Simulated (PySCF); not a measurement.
CH₃Cl, triplet, at the geometry of the source list (a higher spin typed on purpose: for a closed-shell molecule this is an excited state), with bond 2-1 at 1.6 times its length; CAMB3LYP/STO-3G (PySCF).

Input for PySCF:
```python
from pyscf import gto, scf, dft

mol = gto.Mole()
mol.atom = '''
    C    -0.14950000   -0.00800000   -0.00390000
    Cl    2.68282000    0.14336000    0.06970000
    H    -0.43590000   -0.64780000   -0.83250000
    H    -0.49370000   -0.42530000    0.93700000
    H    -0.54150000    0.99450000   -0.14280000
'''
mol.basis = 'sto-3g'
mol.spin = 2
mol.verbose = 4
mol.build()

mf = dft.UKS(mol)
mf.xc = 'camb3lyp'
mf.init_guess = 'atom'
mf.kernel()
mf.analyze()
```

What the program printed (banner, timings and long lists left out):

```
PySCF version 2.14.0

[INPUT] verbose = 4
[INPUT] num. atoms = 5
[INPUT] num. electrons = 26
[INPUT] charge = 0
[INPUT] spin (= nelec alpha-beta = 2S) = 2
[INPUT] symmetry False subgroup None
[INPUT] Mole.unit = angstrom
[INPUT] Symbol           X                Y                Z      unit          X                Y                Z       unit  Magmom
[INPUT]  1 C     -0.149500000000  -0.008000000000  -0.003900000000 AA   -0.282514055622  -0.015117808997  -0.007369931886 Bohr   0.0
[INPUT]  2 Cl     2.682820000000   0.143360000000   0.069700000000 AA    5.069795041506   0.270911137218   0.131713910882 Bohr   0.0
[INPUT]  3 H     -0.435900000000  -0.647800000000  -0.832500000000 AA   -0.823731617698  -1.224164583493  -1.573196998700 Bohr   0.0
[INPUT]  4 H     -0.493700000000  -0.425300000000   0.937000000000 AA   -0.932957787698  -0.803700520778   1.770673378717 Bohr   0.0
[INPUT]  5 H     -0.541500000000   0.994500000000  -0.142800000000 AA   -1.023286696452   1.879332630880  -0.269852890588 Bohr   0.0

nuclear repulsion = 36.7661217829847
number of shells = 11
number of NR pGTOs = 51
number of NR cGTOs = 17
basis = sto-3g
ecp = {}

******** <class 'pyscf.dft.uks.UKS'> ********
method = UKS
initial guess = atom
damping factor = 0
level_shift factor = 0
DIIS = <class 'pyscf.scf.diis.CDIIS'>
diis_start_cycle = 1
diis_space = 8
diis_damp = 0
SCF conv_tol = 1e-09
SCF conv_tol_grad = None
SCF max_cycles = 50
direct_scf = True
direct_scf_tol = 1e-13
number electrons alpha = 14  beta = 12
XC library pyscf.dft.libxc version 7.1.2
    S. Lehtola, C. Steigemann, M. J. T. Oliveira, and M. A. L. Marques,  SoftwareX 7, 1–5 (2018)
XC functionals = camb3lyp
    T. Yanai, D. P. Tew, and N. C. Handy,  Chem. Phys. Lett. 393, 51 (2004)
radial grids:
    Treutler-Ahlrichs [JCP 102, 346 (1995); DOI:10.1063/1.469408] (M4) radial grids

becke partition: Becke, JCP 88, 2547 (1988); DOI:10.1063/1.454033
pruning grids: <function nwchem_prune>
grids dens level: 3
symmetrized grids: False
atomic radii adjust function: <function treutler_atomic_radii_adjust>
small_rho_cutoff = 0
Set gradient conv threshold to 3.16228e-05
Spherically averaged atomic HF for {'H', 'C', 'Cl'}

******** <class 'pyscf.scf.atom_hf.AtomSphAverageRHF'> ********
method = AtomSphAverageRHF
initial guess = minao
damping factor = 0
level_shift factor = 0
DIIS = <class 'pyscf.scf.diis.CDIIS'>
diis_start_cycle = 1
diis_space = 8
diis_damp = 0
SCF conv_tol = 1e-09
SCF conv_tol_grad = None
SCF max_cycles = 50
direct_scf = True
direct_scf_tol = 1e-13
atom = C
Set gradient conv threshold to 3.16228e-05
Initial guess from minao.
init E= -36.7517431777338
cycle= 1 E= -36.7619269638614  delta_E= -0.0102  |g|=    0  |ddm|= 0.0245
cycle= 2 E= -36.7619269638615  delta_E= -2.13e-14  |g|=    0  |ddm|= 1.91e-15
Extra cycle  E= -36.7619269638615  delta_E=    0  |g|=    0  |ddm|=    0
Atomic HF for atom  C  converged. SCF energy = -36.7619269638615

******** <class 'pyscf.scf.atom_hf.AtomSphAverageRHF'> ********
method = AtomSphAverageRHF
initial guess = minao
damping factor = 0
level_shift factor = 0
DIIS = <class 'pyscf.scf.diis.CDIIS'>
diis_start_cycle = 1
diis_space = 8
diis_damp = 0
SCF conv_tol = 1e-09
SCF conv_tol_grad = None
SCF max_cycles = 50
direct_scf = True
direct_scf_tol = 1e-13
atom = Cl
Set gradient conv threshold to 3.16228e-05
Initial guess from minao.
init E= -453.935536967886
cycle= 1 E= -454.330516972554  delta_E= -0.395  |g|=    0  |ddm|= 0.0894
cycle= 2 E= -454.33052218714  delta_E= -5.21e-06  |g|=    0  |ddm|= 0.000733
cycle= 3 E= -454.330522187455  delta_E= -3.15e-10  |g|=    0  |ddm|= 5.74e-06
Extra cycle  E= -454.330522187455  delta_E= 1.71e-13  |g|=    0  |ddm|= 1.05e-10
Atomic HF for atom  Cl  converged. SCF energy = -454.330522187455

******** 1 electron system ********
Atomic HF for atom  H  converged. SCF energy = -0.466581849557275

tot grids = 62424
init E= -493.926605623775

cycle= 1 E= -494.407016677556  delta_E= -0.48  |g|= 0.0642  |ddm|= 1.96
cycle= 2 E= -494.414315157378  delta_E= -0.0073  |g|= 0.0193  |ddm|= 0.161
cycle= 3 E= -494.415039055304  delta_E= -0.000724  |g|= 0.00729  |ddm|= 0.0554
cycle= 4 E= -494.415118163017  delta_E= -7.91e-05  |g|= 0.00209  |ddm|= 0.0184
cycle= 5 E= -494.415125707391  delta_E= -7.54e-06  |g|= 0.000462  |ddm|= 0.00637
cycle= 6 E= -494.415126083801  delta_E= -3.76e-07  |g|= 7.1e-05  |ddm|= 0.00151
cycle= 7 E= -494.415126099443  delta_E= -1.56e-08  |g|= 6.53e-06  |ddm|= 0.000334
cycle= 8 E= -494.415126099598  delta_E= -1.55e-10  |g|= 6.82e-07  |ddm|= 3.37e-05
Extra cycle  E= -494.4151260996  delta_E= -1.48e-12  |g|= 2.52e-07  |ddm|= 2.54e-06
converged SCF energy = -494.4151260996  <S^2> = 2.0024438  2S+1 = 3.0016288
**** SCF Summaries ****
Total Energy =                        -494.415126099599775
Nuclear Repulsion Energy =              36.766121782984690
One-electron Energy =                 -754.966578005740757
Two-electron Energy =                  223.785330123156342
Two-electron Coulomb Energy =          258.450722441048924
DFT Exchange-Correlation Energy =      -34.665392317892589
**** MO energy ****
                             alpha | beta                alpha | beta
MO #1   energy= -100.560471943846  | -100.555473301061  occ= 1 | 1
MO #2   energy= -10.0388198437224  | -10.0217959491572  occ= 1 | 1
MO #3   energy= -9.36051311717485  | -9.35391686807375  occ= 1 | 1
MO #4   energy= -7.1492524939499   | -7.12965768274277  occ= 1 | 1
MO #5   energy= -7.12466788934183  | -7.12084933785936  occ= 1 | 1
MO #6   energy= -7.12406283849974  | -7.12074075064711  occ= 1 | 1
MO #7   energy= -0.841816890675383 | -0.782498515028589 occ= 1 | 1
MO #8   energy= -0.720693692224447 | -0.679616725434962 occ= 1 | 1
MO #9   energy= -0.426929103562035 | -0.411332369896413 occ= 1 | 1
MO #10  energy= -0.424906051167705 | -0.411141308830767 occ= 1 | 1
MO #11  energy= -0.411534951729902 | -0.332559738646437 occ= 1 | 1
MO #12  energy= -0.364835080572497 | -0.330949648227879 occ= 1 | 1
MO #13  energy= -0.351794342587456 | -0.10741872476827  occ= 1 | 0
MO #14  energy= -0.233698053864995 | 0.120224854328114  occ= 1 | 0
MO #15  energy= 0.544537559924134  | 0.568440126407322  occ= 0 | 0
MO #16  energy= 0.544913934357304  | 0.56875969487485   occ= 0 | 0
MO #17  energy= 0.547785733797131  | 0.570842376451996  occ= 0 | 0

To work with the spin densities directly, `use mulliken_meta_spin()` only printing them here.

 ** Mulliken spin pop alpha/beta on meta-lowdin orthogonal AOs **
 ** Mulliken Spin Density (per AO)  **
spin_pop of  0 C 1s       -0.00001
spin_pop of  0 C 2s        0.13252
spin_pop of  0 C 2px       0.85622
spin_pop of  0 C 2py       0.03114
spin_pop of  0 C 2pz       0.02921
spin_pop of  1 Cl 1s        0.00000
spin_pop of  1 Cl 2s        0.00000
spin_pop of  1 Cl 3s        0.00162
spin_pop of  1 Cl 2px       0.00002
spin_pop of  1 Cl 2py       0.00016
spin_pop of  1 Cl 2pz       0.00001
spin_pop of  1 Cl 3px       0.02462
spin_pop of  1 Cl 3py       0.96380
spin_pop of  1 Cl 3pz       0.03217
spin_pop of  2 H 1s       -0.02381
spin_pop of  3 H 1s       -0.02402
spin_pop of  4 H 1s       -0.02365
 ** Mulliken Spin Density (per atom)  **
spin density of  0 C =      1.04908
spin density of  1 Cl =      1.02240
spin density of  2 H =     -0.02381
spin density of  3 H =     -0.02402
spin density of  4 H =     -0.02365
 ** Mulliken pop alpha/beta on meta-lowdin orthogonal AOs **
 ** Mulliken pop       alpha | beta **
pop of  0 C 1s        0.99982 | 0.99983
pop of  0 C 2s        0.62342 | 0.49090
pop of  0 C 2px       0.90435 | 0.04813
pop of  0 C 2py       0.53369 | 0.50255
pop of  0 C 2pz       0.53292 | 0.50372
pop of  1 Cl 1s        1.00000 | 1.00000
pop of  1 Cl 2s        1.00000 | 1.00000
pop of  1 Cl 3s        0.99999 | 0.99837
pop of  1 Cl 2px       1.00000 | 0.99998
pop of  1 Cl 2py       1.00000 | 0.99984
pop of  1 Cl 2pz       1.00000 | 0.99999
pop of  1 Cl 3px       0.99998 | 0.97536
pop of  1 Cl 3py       0.99998 | 0.03618
pop of  1 Cl 3pz       0.99998 | 0.96781
pop of  2 H 1s        0.46864 | 0.49245
pop of  3 H 1s        0.46845 | 0.49247
pop of  4 H 1s        0.46878 | 0.49243
In total            14.00000 | 12.00000
 ** Mulliken atomic charges   ( Nelec_alpha | Nelec_beta ) **
charge of  0C =     -0.13932  (     3.59420      2.54512 )
charge of  1Cl =      0.02254  (     8.99993      7.97753 )
charge of  2H =      0.03891  (     0.46864      0.49245 )
charge of  3H =      0.03909  (     0.46845      0.49247 )
charge of  4H =      0.03879  (     0.46878      0.49243 )
Dipole moment(X, Y, Z, Debye): -0.14063, -0.00790, -0.00327
```
